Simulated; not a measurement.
## How far a parabola holds: energy against volume of zinc-blende AlSb

Zinc-blende AlSb was calculated with PBE-D3(BJ) (PAW). Run with plane-wave cutoff 520 eV, 10×10×10 k mesh, Fermi–Dirac smearing 0.01 eV, scalar-relativistic PAW data made under PBE. The cell has no free parameter but its volume, all volumes share cutoff and mesh, and the runs aren't spin-polarised. Energies are free energies at the run's smearing, counted from the lowest row; static lattice.

| V (Å³/atom) | E (meV/atom) |
|---|---|
| 27.319 | ? |
| 27.900 | 8.49 |
| 28.481 | 2.04 |
| 29.062 | 0.00 |
| 29.643 | 1.90 |
| 30.225 | 7.34 |

The 5 complete rows are fitted with a parabola, E against V. With u = V - 29.1, the rows have u = -1.2000, -0.6190, -0.0380, 0.5430, 1.1250. Least squares gives E = -0.012 + 0.0208·u + 5.8599·u². Residuals (row less fit): 0.089, -0.180, 0.004, 0.173, -0.088; standard error 0.198 (degrees of freedom: 2). The fitted curve has its minimum at V = 29.1, where E = -0.01. Its curvature is d²E/dV² = 2 × 5.8599 meV/Å⁶, so B = V0·d²E/dV² × 0.1602 = 54.6 GPa.

Task: Estimate the missing E (V = 27.319); what did the run itself give?

Result: u = -1.7810, so E = -0.012 + 0.0208 × (-1.7810) + 5.8599 × (-1.7810)² = 18.538 meV/atom. The calculation gives 19.83 meV/atom, 1.292 meV/atom above the prediction (6.5 % of the range of E in the table). The row lies outside the fitted rows, so this is an extrapolation. From the scatter of the fitted rows alone, a prediction at this place has a standard error of 0.467 meV/atom, so the miss is 2.8 times that.

The residuals are curvature that a parabola lacks, not noise. A solid that stiffens under compression and softens on expansion lies above the parabola at the compressed end and under it at the expanded end, as this row does. A third-order Birch-Murnaghan fit to the whole scan has B0 = 54.3 GPa. Only scans are tabulated whose curvature falls smoothly with volume, and where the parabola meets the shown rows within 5 % of their range and misses the end by 0.1 meV or more.

Measured, for comparison: bulk modulus 58.2 GPa (temperature not stated, no zero-point or thermal correction; as tabulated in Toher et al. (2017), arXiv:1611.05714). Computed less measured: bulk modulus -7 %.

Spin–orbit coupling is not included.

The program is an electronic-structure code.
